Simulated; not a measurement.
**P2+ (doublet): trial inputs and their diagnosis**

3 inputs are run for P2+ (doublet) as typed; the log has to tell whether the result can be used and what must change.

Computed with an electronic-structure code, Gaussian basis. Level: the settings change from run to run.

19 further runs of the same task are left out: 7 that didn't finish, 12 set aside as unsound or not needed.

## Step 1: What is computed

The geometry is a PBE0/def2-TZVP stationary point (not a proven minimum) of the parent state, kept for this charge and spin.

2 atoms, charge 1, spin multiplicity 2.

Atoms are counted from 1 here; the program's logs count them from 0.

Bond lengths: P1–P2 2.056 Å.

## Step 2: Try 1

The input, in.yaml:

```yaml
crystal:
  periodic: [false, false, false]
  atoms:
    - {symbol: P, position_ang: [0.000000, 0.000000, 0.000000]}
    - {symbol: P, position_ang: [0.000000, 0.000000, 2.055800]}
basis:
  gaussian: {orbitals: def2-mTZVP}
total_charge: 1
magnetization: {spin_polarized: false, initial_magnetization: 1}
correlation: {method: sc_nevpt2, electrons: all, active_space: {window: {electrons: 3, orbitals: 3}, states: [{multiplicity: 2, weights: [1, 1]}], root: 2}}
```

Started as:

```
> dft run in.yaml --threads 1 --pin off --events-out ev --progress --plain --max-ram 2393MiB
```

Log:

```text
Error: the active space averages no state 2, counted from zero
```

Wall time 0.06 s (1 thread of Intel Xeon at 2.50GHz, shared host).

What is wrong: The run was refused. The root asked for lies beyond the states averaged. Cure: average more states or name a lower root.

## Step 3: Try 2

The input, in.yaml:

```yaml
crystal:
  periodic: [false, false, false]
  atoms:
    - {symbol: P, position_ang: [0.000000, 0.050000, 2.105800]}
    - {symbol: P, position_ang: [0.000000, 0.000000, 2.055800]}
basis:
  gaussian: {orbitals: STO-3G, point_charges: [{charge: 1.00, position_ang: [4.582, -0.043, 0.481]}]}
total_charge: 1
magnetization: {spin_polarized: false, initial_magnetization: 1}
hamiltonian: {pseudopotentials: {relativity: scalar}}
correlation: {active_space: {ras: {orbitals: [14, 1, 3], electrons: 29, max_holes: 2, max_particles: 2}, fixed_orbitals: true}}
```

The command is unchanged.

Log:

```text
Functional definition: HF
  name "HF"
  cite "Fock, Z. Phys. 61, 126 (1930) doi:10.1007/BF01340294"
  parent pbe
  exchange = exact_x
  correlation = 0
198 factors; integrals over basis functions are off by at most 1.3e-5 eV
mean field evaluation 1: about 12034.3927 eV, gradient 1.8e2 eV
mean field evaluation 2: about 12030.0337 eV, gradient 1.8e2 eV
mean field evaluation 4: about 12018.2088 eV, gradient 4.1e-1 eV
mean field evaluation 8: about 12018.2084 eV, gradient 7.9e-7 eV
mean field evaluation 16: about 12018.2771 eV, gradient 5.1e-4 eV
a density is far from that of the atoms, so the factors are made again for it
217 factors; integrals over basis functions are off by at most 1.7e-6 eV
mean field evaluation 32: about 12018.2104 eV, gradient 3.8e0 eV
mean field 12018.20854676 eV, 441.6610178592 hartree, gradient 5.4e-7 eV, S^2 0.750000; 6 other end points of the search recorded, 0 dependent functions left out
reference 12018.20854676 eV, 441.6610178592 hartree; 15, 14 occupied and 3, 4 virtual orbitals, 217 factors
state 12017.23586970 eV, 441.6252726366 hartree
Total energy: 12017.23586970 eV, 441.6252726366 hartree
Relativity: scalar
```

It took 2.4 s on 1 thread of Intel Xeon at 2.50GHz, shared host.

Diagnosis: The run converged, which proves nothing about the input. One atom lies on top of another. The shortest distance is 0.07 Å, against 2.06 Å in the geometry of step 1. Its energy belongs to another geometry. To mend it, restore its position.

## Step 4: Try 3

The input, in.yaml:

```yaml
crystal:
  periodic: [false, false, false]
  atoms:
    - {symbol: P, position_ang: [0.000000, 0.000000, 0.000000]}
    - {symbol: P, position_ang: [0.000000, 0.000000, 2.055800]}
basis:
  gaussian: {orbitals: cc-pVDZ}
total_charge: 1
magnetization: {spin_polarized: false, initial_magnetization: 1}
correlation: {method: sc_nevpt2, electrons: outside_noble_gas, active_space: {window: {electrons: 3, orbitals: 3}, states: [{multiplicity: 2, weights: [0]}]}}
```

Same command.

Log:

```text
Error: set 0 asks for 1 states and needs as many positive weights; it has [0.0]
```

Wall time 0.07 s (1 thread of Intel Xeon at 2.50GHz, shared host).

Diagnosis: The run was refused. The list of states asked for (weights, spin or count) can't be met. Cure: mend what the message names.

## Step 5: How the runs ended

| try | level | ended | cause | time |
| --- | --- | --- | --- | --- |
| 1 | NEVPT2(3,3)/def2-mTZVP | refused | the root asked for lies beyond the states averaged | 0.06 s |
| 2 | CISD/STO-3G | converged | one atom lies on top of another | 2.4 s |
| 3 | NEVPT2(3,3)/cc-pVDZ | refused | the list of states asked for (weights, spin or count) can't be met | 0.07 s |

2 refused, 1 converged. The input that converges on a wrong geometry or spin is the dangerous one: no error points at it, so geometry and ⟨S²⟩ have to be checked.
